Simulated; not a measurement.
# CHSi (doublet): trial inputs and their diagnosis at distance Si1–H3 = 4.045 Å

2 inputs are run for CHSi (doublet) as typed; the log has to tell whether the result can be used and what must change.

The runs use an electronic-structure code, Gaussian basis; the settings change from run to run.

### 1 What is computed

The geometry derives from a PBE0/def2-TZVP stationary point (not a proven minimum). One bond is set to the value named and the two fragments are kept rigid.

3 atoms, charge 0, spin multiplicity 2.

Atoms are counted from 1 here; the program's logs count them from 0.

Bond lengths: Si1–C2 1.726 Å.

### 2 Attempt 1

File in.yaml:

```yaml
crystal:
  periodic: [false, false, false]
  atoms:
    - {symbol: Si, position_ang: [0.000000, 0.000000, 0.772910]}
    - {symbol: C, position_ang: [0.000000, 0.000000, 2.499180]}
    - {symbol: H, position_ang: [0.000000, 0.000000, -3.272090]}
basis:
  gaussian: {orbitals: 6-31G}
magnetization: {spin_polarized: false, initial_magnetization: 1}
correlation: {active_space: {window: {electrons: 3, orbitals: 3}, states: [{multiplicity: 2, irrep: T2g, weights: [1]}]}}
accuracy: high
```

Run with:

```console
$ dft run in.yaml --threads 1 --pin off --events-out ev --progress --plain --max-ram 2393MiB
```

Output:

```text
Functional definition: HF
  name "HF"
  cite "Fock, Z. Phys. 61, 126 (1930) doi:10.1007/BF01340294"
  parent pbe
  exchange = exact_x
  correlation = 0
511 factors; integrals over basis functions are off by at most 2.9e-9 eV
mean field evaluation 1: about -8892.2602 eV, gradient 2.1e1 eV
mean field evaluation 2: about -8892.2629 eV, gradient 2.1e1 eV
mean field evaluation 4: about -8896.4584 eV, gradient 5.5e0 eV
mean field evaluation 8: about -8896.8989 eV, gradient 6.0e-1 eV
mean field evaluation 16: about -8896.9059 eV, gradient 7.8e-2 eV
mean field evaluation 32: about -8896.9060 eV, gradient 2.1e-7 eV
mean field evaluation 64: about -8896.0082 eV, gradient 7.3e0 eV
mean field evaluation 96: about -8897.6104 eV, gradient 2.0e-2 eV
mean field evaluation 128: about -8892.9603 eV, gradient 1.7e0 eV
mean field evaluation 160: about -8896.6534 eV, gradient 7.5e0 eV
mean field evaluation 192: about -8896.9060 eV, gradient 6.4e-2 eV
mean field -8897.60770694 eV, -326.9810522151 hartree, gradient 1.1e-8 eV, S^2 0.750000; 10 other end points of the search recorded, 0 dependent functions left out
reference -8897.60770694 eV, -326.9810522151 hartree; 11, 10 occupied and 13, 14 virtual orbitals, 511 factors
Error: the irrep T2g is not accepted for these orbitals, which take A1, B1, B2, A2, or 1 to 4
```

It took 0.72 s on 1 thread of Arm Neoverse V1, shared host.

**Diagnosis.** The run stopped with an error. The symmetry label isn't in the molecule's group. To mend it, name an irrep that the log lists.

### 3 Attempt 2

File in.yaml:

```yaml
crystal:
  periodic: [false, false, false]
  atoms:
    - {symbol: Si, position_ang: [0.000000, 0.000000, 0.772910]}
    - {symbol: C, position_ang: [0.000000, 0.000000, 2.499180]}
    - {symbol: H, position_ang: [0.000000, 0.000000, -3.272090]}
basis:
  gaussian: {orbitals: STO-3G}
magnetization: {spin_polarized: false, initial_magnetization: 1}
correlation: {active_space: {window: {electrons: 9, orbitals: 9}, states: [{multiplicity: 2, weights: [1, 1, 1]}], fixed_orbitals: true}}
multiplicity: 3
```

Same command.

Output:

```text
Error: YAML parse error: error: line 11 column 1: unknown field `multiplicity`, expected one of crystal, accuracy, basis, kpoints, hamiltonian, magnetization, projection, total_charge, correlation, batch, efield, external_charges, scf, relax, neb, saddle, md, ramp, phonons, dielectric, real_time, elastic, magnetic_configurations, gw, evaluate, workflow, output, checkpoint, execution
  --> <input>:11:1
   |
 9 | magnetization: {spin_polarized: false, initial_magnetization: 1}
10 | correlation: {active_space: {window: {electrons: 9, orbitals: 9},…
11 | multiplicity: 3
   | ^ unknown field `multiplicity`, expected one of crystal, accuracy, basis, kpoints, hamiltonian, magnetization, projection, total_charge, correlation, batch, efield, external_charges, scf, relax, neb, saddle, md, ramp, phonons, dielectric, real_time, elastic, magnetic_configurations, gw, evaluate, workflow, output, checkpoint, execution
```

Run time: 0.03 s. Hardware: 1 thread of Arm Neoverse V1, shared host.

What is wrong: The run was refused. The input holds a key that the program doesn't read here. Fix: remove it or spell it as the reference does.

### 4 How the runs ended

```
attempt              level                ended                                                     cause    time
      1  CASSCF(3,3)/6-31G  stopped by an error          the symmetry label isn't in the molecule's group  0.72 s
      2  FCI states/STO-3G              refused  the input holds a key that the program doesn't read here  0.03 s
```

1 stopped by an error, 1 refused.
